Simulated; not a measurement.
**CH₂N (doublet): one geometry, many settings at distance N1–C2 = 1.101 Å**

What do other methods and options give for CH₂N (doublet) at this geometry, and how long do they take?

Method: the settings change from run to run; program: unnamed code, Gaussian basis.

22 further runs of the same task are left out: 4 for a known fault of the program, 15 that didn't finish, 3 set aside as unsound or not needed.

## Step 1: The system

The geometry derives from a PBE0/def2-TZVP stationary point (not a proven minimum). One bond is set to the value named and the two fragments are kept rigid.

4 atoms, charge 0, spin multiplicity 2.

Atoms are counted from 1 here; the program's logs count them from 0.

Bond lengths: N1–C2 1.101 Å, C2–H3 1.099 Å, C2–H4 1.099 Å. Angles: N1–C2–H3 121.4°, N1–C2–H4 121.4°, H3–C2–H4 117.1°.

## Step 2: NEVPT2(5,4)/cc-pVDZ

Contents of in.yaml:

```yaml
crystal:
  periodic: [false, false, false]
  atoms:
    - {symbol: N, position_ang: [0.000000, 0.000000, 0.592090]}
    - {symbol: C, position_ang: [0.000000, 0.000000, -0.508910]}
    - {symbol: H, position_ang: [0.000000, -0.937350, -1.081839]}
    - {symbol: H, position_ang: [0.000000, 0.937349, -1.081839]}
basis:
  gaussian: {orbitals: cc-pVDZ}
magnetization: {spin_polarized: false, initial_magnetization: 1}
correlation: {method: sc_nevpt2, electrons: valence, active_space: {window: {electrons: 5, orbitals: 4}}}
scf: {lower_state_search: off}
```

Started as:

```sh
dft run in.yaml --threads 1 --pin off --events-out ev --progress --plain --max-ram 2393MiB
```

The program printed:

```text
Functional definition: HF
  name "HF"
  cite "Fock, Z. Phys. 61, 126 (1930) doi:10.1007/BF01340294"
  parent pbe
  exchange = exact_x
  correlation = 0
these checks for a lower state are left out or cut short: stability, starts, cluster_reference, orbital_swaps, neighbouring_geometries, increment
353 factors; integrals over basis functions are off by at most 1.1e-3 eV
mean field evaluation 1: about -2539.2817 eV, gradient 2.2e1 eV
mean field evaluation 2: about -2539.2839 eV, gradient 2.2e1 eV
mean field evaluation 4: about -2541.2208 eV, gradient 2.6e0 eV
mean field evaluation 8: about -2541.3052 eV, gradient 3.8e-4 eV
mean field -2541.30524968 eV, -93.3912453672 hartree, gradient 2.8e-6 eV, S^2 0.750000; 0 other end points of the search recorded, 0 dependent functions left out
reference -2541.30524968 eV, -93.3912453672 hartree; 8, 7 occupied and 30, 31 virtual orbitals, 353 factors
state -2542.13636146 eV, -93.4217881616 hartree
state -2542.13636146 eV, -93.4217881616 hartree; corrected -2548.35871060 eV, -93.6504552748 hartree
Total energy: -2548.35871060 eV, -93.6504552748 hartree
Checks for a lower state left out: stability, starts, cluster_reference, orbital_swaps, neighbouring_geometries, increment
```

Run time: 0.36 s. Hardware: 1 thread of Intel Xeon 6975P-C, shared host.

From the report: 12 determinants; active occupations 1.99, 1.95, 1.01, 0.05.

## Step 3: BCCD on UHF/cc-pVDZ

Contents of in.yaml:

```yaml
crystal:
  periodic: [false, false, false]
  atoms:
    - {symbol: N, position_ang: [0.000000, 0.000000, 0.592090]}
    - {symbol: C, position_ang: [0.000000, 0.000000, -0.508910]}
    - {symbol: H, position_ang: [0.000000, -0.937350, -1.081839]}
    - {symbol: H, position_ang: [0.000000, 0.937349, -1.081839]}
basis:
  gaussian: {orbitals: cc-pVDZ}
magnetization: {spin_polarized: true, initial_magnetization: 1}
correlation: {method: bccd, electrons: outside_noble_gas}
accuracy: high
output: {forces: true}
```

The command is unchanged.

The program printed (excerpt; [...] marks lines left out):

```text
Functional definition: HF
  name "HF"
  cite "Fock, Z. Phys. 61, 126 (1930) doi:10.1007/BF01340294"
  parent pbe
[...]
822 factors; integrals over basis functions are off by at most 3.4e-9 eV
[...]
mean field -2541.50638095 eV, -93.3986368049 hartree, gradient 2.2e-8 eV, S^2 0.790045; 0 other end points of the search recorded, 0 dependent functions left out
2 core orbitals not correlated: weight in the atoms' cores, before any rotation towards them, 1.000 or more for the frozen orbitals, at most 0.000 for the correlated occupied ones
reference -2541.50638095 eV, -93.3986368049 hartree; 6, 5 occupied and 30, 31 virtual orbitals, 822 factors
second order -6.78784286 eV of doubles, -0.00000000 eV of singles
cycle   1  -7.25823143 eV  change   -4.7e-1 eV  update   6.5e-2
[...]
cycle  24  -7.52893760 eV  change   8.8e-10 eV  update  4.6e-10
[...]
Total energy: -2549.03531854 eV, -93.6753201583 hartree
Atom 0 at     0.000000     0.000000     0.592090 Å, force     0.000000    -0.000000    19.394395 eV/Å
Atom 1 at     0.000000     0.000000    -0.508910 Å, force    -0.000000     0.000000   -17.916047 eV/Å
Atom 2 at     0.000000    -0.937350    -1.081839 Å, force     0.000000    -0.514603    -0.739174 eV/Å
Atom 3 at     0.000000     0.937349    -1.081839 Å, force    -0.000000     0.514603    -0.739174 eV/Å
Dipole moment:     0.000000     0.000000    -0.457457 e Å
```

Wall time 6.5 s (1 thread of Intel Xeon 6975P-C, shared host); peak memory 0.26 GiB.

From the report: ⟨S²⟩ of the determinant 0.790 (pure doublet: 0.75); correlation -7.5289 eV; largest double amplitude 0.10.

## Step 4: CISD/def2-mTZVP

Contents of in.yaml:

```yaml
crystal:
  periodic: [false, false, false]
  atoms:
    - {symbol: N, position_ang: [0.000000, 0.000000, 0.592090]}
    - {symbol: C, position_ang: [0.000000, 0.000000, -0.508910]}
    - {symbol: H, position_ang: [0.000000, -0.937350, -1.081839]}
    - {symbol: H, position_ang: [0.000000, 0.937349, -1.081839]}
basis:
  gaussian: {orbitals: def2-mTZVP}
magnetization: {spin_polarized: false, initial_magnetization: 1}
correlation: {active_space: {ras: {orbitals: [5, 1, 36], electrons: 11, max_holes: 2, max_particles: 2}, fixed_orbitals: true}}
```

The command is unchanged.

The program printed:

```text
Functional definition: HF
  name "HF"
  cite "Fock, Z. Phys. 61, 126 (1930) doi:10.1007/BF01340294"
  parent pbe
  exchange = exact_x
  correlation = 0
402 factors; integrals over basis functions are off by at most 1.1e-3 eV
mean field evaluation 1: about -2539.5734 eV, gradient 2.6e1 eV
mean field evaluation 2: about -2539.5784 eV, gradient 2.6e1 eV
mean field evaluation 4: about -2541.8347 eV, gradient 2.8e0 eV
mean field evaluation 8: about -2541.9292 eV, gradient 4.9e-2 eV
mean field -2541.92921616 eV, -93.4141757122 hartree, gradient 3.2e-6 eV, S^2 0.750000; 0 other end points of the search recorded, 0 dependent functions left out
reference -2541.92921616 eV, -93.4141757122 hartree; 8, 7 occupied and 36, 37 virtual orbitals, 402 factors
state -2549.26410651 eV, -93.6837279609 hartree
Total energy: -2549.26410651 eV, -93.6837279609 hartree
```

Run time: 3.2 s. Hardware: 1 thread of Intel Xeon 6975P-C, shared host.

From the report: 23,687 determinants.

## Step 5: CCSD(T) on UHF/def2-SVPD

Contents of in.yaml:

```yaml
crystal:
  periodic: [false, false, false]
  atoms:
    - {symbol: N, position_ang: [0.000000, 0.000000, 0.592090]}
    - {symbol: C, position_ang: [0.000000, 0.000000, -0.508910]}
    - {symbol: H, position_ang: [0.000000, -0.937350, -1.081839]}
    - {symbol: H, position_ang: [0.000000, 0.937349, -1.081839]}
basis:
  gaussian: {orbitals: def2-SVPD}
magnetization: {spin_polarized: true, initial_magnetization: 1}
correlation: {method: ccsd_t, electrons: all, diis_vectors: 2}
output: {forces: true}
```

The command is unchanged.

The program printed (excerpt; [...] marks lines left out):

```text
Functional definition: HF
  name "HF"
  cite "Fock, Z. Phys. 61, 126 (1930) doi:10.1007/BF01340294"
  parent pbe
[...]
556 factors; integrals over basis functions are off by at most 1.2e-3 eV
[...]
mean field -2539.44443895 eV, -93.3228618340 hartree, gradient 6.6e-6 eV, S^2 0.791032; 0 other end points of the search recorded, 0 dependent functions left out
reference -2539.44443895 eV, -93.3228618340 hartree; 8, 7 occupied and 48, 49 virtual orbitals, 556 factors
second order -7.34456452 eV of doubles, -0.00000000 eV of singles
cycle   1  -7.74742180 eV  change   -4.0e-1 eV  update   6.8e-2
[...]
cycle  15  -8.07314098 eV  change   -1.5e-6 eV  update   1.1e-6
perturbative correction -0.26495606 eV, -0.0097369558 hartree
[...]
Total energy: -2547.78253599 eV, -93.6292812486 hartree
Atom 0 at     0.000000     0.000000     0.592090 Å, force     0.000000     0.000000    18.769367 eV/Å
Atom 1 at     0.000000     0.000000    -0.508910 Å, force    -0.000000     0.000000   -17.467408 eV/Å
Atom 2 at     0.000000    -0.937350    -1.081839 Å, force    -0.000000    -0.426584    -0.650979 eV/Å
Atom 3 at     0.000000     0.937349    -1.081839 Å, force    -0.000000     0.426584    -0.650979 eV/Å
Dipole moment:     0.000000     0.000000    -0.502442 e Å
```

Run time: 11 s. Hardware: 1 thread of Intel Xeon 6975P-C, shared host; peak memory 0.31 GiB.

From the report: ⟨S²⟩ of the determinant 0.791 (pure doublet: 0.75); correlation -8.3381 eV; T1 0.019; largest double amplitude 0.07.

## Step 6: All runs side by side


| level | correlated | functions | energy (eV) | from UCCSDT(Q) (meV) | time |
| --- | --- | --- | --- | --- | --- |
| NEVPT2(5,4)/cc-pVDZ | valence | 38 | -2548.3587 |  | 0.36 s |
| BCCD on UHF/cc-pVDZ | outside noble gas | 38 | -2549.0353 | 270.1 | 6.5 s |
| CISD/def2-mTZVP | valence | 44 | -2549.2641 |  | 3.2 s |
| CCSD(T) on UHF/def2-SVPD | all | 56 | -2547.7825 |  | 11 s |

## Step 7: Summary of results

| quantity | value |
| --- | --- |
| runs | 4 |
| quickest | NEVPT2(5,4)/cc-pVDZ, 0.36 s |
| slowest | CCSD(T) on UHF/def2-SVPD, 11 s |

In words: Total energies in different bases, with other cores or another treatment of relativity can't be set against each other. CCSD(T) on UHF/def2-SVPD took 29 times as long as NEVPT2(5,4)/cc-pVDZ; the jobs differ in more than the method.
